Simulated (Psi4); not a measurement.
# wB97M-V/def2-SVP run of C4H4O (furan)

Aim: the vertical ionisation energy of C4H4O (furan) at wB97M-V/def2-SVP, from 2 runs. 

Program for the calculation: Psi4 1.11.

1 further run of the same task is left out (set aside as unsound or not needed).

**Experimental background.**

NIST CCCBDB quotes, for the gas: dipole moment 0.66 D.

The runs below are set against these values where they give the same quantity.

### Step 1. The structure to begin with

C4H4O has 9 atoms, charge 0, and is taken as a singlet. As SMILES, `c1ccoc1`. The coordinates come from a PBE0-D4/def2-TZVP relaxation.

Bond lengths: C1–C2 1.427 Å, C2–C3 1.353 Å, C3–O4 1.351 Å, C1–C5 1.353 Å, O4–C5 1.351 Å, C1–H6 1.078 Å, C2–H7 1.078 Å, C3–H8 1.077 Å, C5–H9 1.077 Å. Some angles: C1–C2–C3 106.0°, C2–C1–C5 106.0°, C2–C3–O4 110.5°, C3–O4–C5 107.0°, C1–C5–O4 110.5°, C1–C2–H7 127.6°, C3–C2–H7 126.5°, C2–C1–H6 127.6°, C5–C1–H6 126.5°, C2–C3–H8 133.4°.

### Step 2. A single-point energy at wB97M-V/def2-SVP

calc.inp reads:

```
memory 1.6 GB

molecule {
  0 1
  C
  C 1 1.427241
  C 2 1.353038 1 105.97175
  O 3 1.351026 2 110.54397 1 0.02045
  C 4 1.351125 3 106.97216 2 0.00097
  H 1 1.07812 5 126.47466 4 -179.98944
  H 2 1.078165 3 126.47256 4 -179.99805
  H 3 1.077255 4 116.04578 5 -179.9941
  H 5 1.077245 4 116.04029 3 179.99709
  symmetry c1
}

set {
  basis def2-SVP
  reference rks
  puream true
  e_convergence 1e-09
  d_convergence 1e-08
  scf_type pk
  dft_radial_points 99
  dft_spherical_points 590
}

result, w = energy('wb97m-v', return_wfn=True)
print_variables()
```

Command:

```bash
$ psi4 -n 1 calc.inp calc.out
```

calc.out:

```text
[...]
  Running in c1 symmetry.
[...]
  Nuclear repulsion =  161.791667065026445
[...]
  Multiplicity = 1
[...]
  Nalpha       = 18
  Nbeta        = 18
[...]
    Number of basis functions: 90
[...]
   @RKS iter   1:  -229.64177218756873   -1.63537e-01   5.17011e-03 DIIS/ADIIS
[...]
   @RKS iter  12:  -229.76567488093156   -1.42109e-12   2.50447e-09 DIIS
[...]
    Orbital Energies [Eh]
    ---------------------
    Doubly Occupied:
       1A    -19.407250     2A    -10.404837     3A    -10.404802
       4A    -10.354746     5A    -10.354486     6A     -1.235275
       7A     -0.916459     8A     -0.861414     9A     -0.709880
      10A     -0.673982    11A     -0.654095    12A     -0.569434
      13A     -0.545636    14A     -0.510462    15A     -0.500006
      16A     -0.475324    17A     -0.379093    18A     -0.324719
[...]
  @RKS Final Energy:  -229.76567488093156
   => Energetics <=
    Nuclear Repulsion Energy =            161.7916670650264450
    One-Electron Energy =                -630.5421091401592548
    Two-Electron Energy =                 261.2937617297017141
    DFT Exchange-Correlation Energy =     -22.4494407302541674
    Empirical Dispersion Energy =           0.0000000000000000
    VV10 Nonlocal Energy =                  0.1404461947537221
    Total Energy =                       -229.7656748809315275
[...]
 Multipole Moments:
 ------------------------------------------------------------------------------------
     Multipole            Electronic (a.u.)      Nuclear  (a.u.)        Total (a.u.)
 ------------------------------------------------------------------------------------
 L = 1.  Multiply by 2.5417464519 to convert [e a0] to [Debye]
 Dipole X            :          0.0003715           -0.0003779           -0.0000063
 Dipole Y            :         -1.6975948            1.9087377            0.2111429
 Dipole Z            :         -0.0000361           -0.0000064           -0.0000426
 Magnitude           :                                                    0.2111429
[...]
```

Run time: 2.1 min. Hardware: 1 thread of Intel Xeon 6975P-C (Granite Rapids), shared host; peak memory 1 GiB.

### Step 3. The doublet cation, same level

job.in reads:

```
memory 1600 mb

molecule {
  1 2
  C      0.281100     0.977400    -0.084000
  C      0.817600    -0.248800    -0.579600
  C     -0.000500    -1.224800    -0.122600
  O     -1.001000    -0.697400     0.616400
  C     -0.817300     0.641100     0.630900
  H      0.663600     1.973100    -0.240900
  H      1.694300    -0.382300    -1.192800
  H     -0.006600    -2.296600    -0.230700
  H     -1.542600     1.212000     1.186300
  symmetry c1
}

set {
  basis                def2-SVP
  reference            uks
  puream               true
  e_convergence        1e-09
  d_convergence        1e-08
  scf_type             pk
  dft_radial_points    99
  dft_spherical_points 590
  maxiter              200
}

energy_value = energy('wb97m-v')
```

Command:

```bash
$ psi4 job.in job.out -n 1
```

job.out:

```text
[...]
  Running in c1 symmetry.
[...]
  Nuclear repulsion =  161.791643893696119
[...]
  Multiplicity = 2
[...]
  Nalpha       = 18
  Nbeta        = 17
[...]
    Number of basis functions: 90
[...]
   @UKS iter   1:  -229.37170923185150    1.06524e-01   3.73200e-03 DIIS/ADIIS
[...]
   @UKS iter  14:  -229.43571313644796   -2.64322e-12   2.32139e-09 DIIS
[...]
   @S^2 Observed:                7.614248905E-01
[...]
    Orbital Energies [Eh]
    ---------------------
    Alpha Occupied:
       1A    -19.663013     2A    -10.703904     3A    -10.703863
       4A    -10.623446     5A    -10.623181     6A     -1.507153
       7A     -1.191303     8A     -1.141973     9A     -0.977814
      10A     -0.939226    11A     -0.906386    12A     -0.840638
      13A     -0.804085    14A     -0.768473    15A     -0.753333
      16A     -0.733677    17A     -0.639458    18A     -0.616775
    Alpha Virtual:
      19A     -0.172192    20A     -0.100853    21A     -0.041371
      22A     -0.013184    23A     -0.010815    24A      0.015110
      25A      0.023046    26A      0.043434    27A      0.125558
[...]
  @UKS Final Energy:  -229.43571313644796
   => Energetics <=
    Nuclear Repulsion Energy =            161.7916438936961185
    One-Electron Energy =                -620.9948505979962192
    Two-Electron Energy =                 251.9286383649967433
    DFT Exchange-Correlation Energy =     -22.2993164844711416
    Empirical Dispersion Energy =           0.0000000000000000
    VV10 Nonlocal Energy =                  0.1381716873265478
    Total Energy =                       -229.4357131364479585
[...]
 Multipole Moments:
 ------------------------------------------------------------------------------------
     Multipole            Electronic (a.u.)      Nuclear  (a.u.)        Total (a.u.)
 ------------------------------------------------------------------------------------
 L = 1.  Multiply by 2.5417464519 to convert [e a0] to [Debye]
 Dipole X            :         -1.0297191            1.4060030            0.3762839
 Dipole Y            :         -0.7051971            0.9627536            0.2575566
 Dipole Z            :          0.6297087           -0.8599652           -0.2302566
 Magnitude           :                                                    0.5108258
[...]
```

It took 2.7 min on 1 thread of Intel Xeon 6975P-C (Granite Rapids), shared host; peak memory 1 GiB.

### Step 4. Outcome

Level: wB97M-V/def2-SVP.

```
                                          quantity          value
                       singlet C4H4O: total energy  -229.76567 Eh
                      singlet C4H4O: dipole moment         0.54 D
                        singlet C4H4O: HOMO energy       -8.84 eV
                        singlet C4H4O: LUMO energy        2.74 eV
                      singlet C4H4O: HOMO–LUMO gap       11.58 eV
                      doublet cation: total energy  -229.43571 Eh
doublet cation: HOMO energy (highest over α and β)      -16.78 eV
 doublet cation: LUMO energy (lowest over α and β)       -9.10 eV
                              doublet cation: ⟨S²⟩          0.761
vertical ionisation energy (to the doublet cation)       8.979 eV
```

Removing an electron at fixed nuclei costs 8.98 eV (207 kcal/mol). The negative HOMO energy of the first species, 8.84 eV, lies 0.14 eV below that difference. At wB97M-V/def2-SVP: Experiment gives 0.66 D for the dipole moment (NIST CCCBDB), so the computed value is 0.12 D (19 %) too low.
